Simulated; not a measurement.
### Question
CoPt (L1₀ or tetragonal B2, space group No. 123) is relaxed with DFT-PBE with PAW potentials. What lattice parameters of the conventional cell result?

### Answer
a = 2.693 Å, c = 3.727 Å.

Measured, for comparison: c (Å) 3.707 [temperature not stated; as given in S Karoui, H Amara, B Legrand et al., Journal of Physics Condensed Matter (2013), arXiv:1204.5845] against 3.727. The calculation is for a static lattice.

Space group P4/mmm (L1₀ or tetragonal B2). The cell was relaxed with PBE under the symmetry of its start. Magnetic state: ferromagnetic, chosen from 5 collinear starts compared on coarse meshes (ties went to the first, and starts can fall back to one state), not a proven ground state. Textbook magnetic order: ferromagnetic. Axis ratios of metals converge slowly with the k-mesh, so a and c are less sure than the volume. Spin–orbit coupling is left out wherever it is not named.

Potentials: the later of the program's two PAW sets.
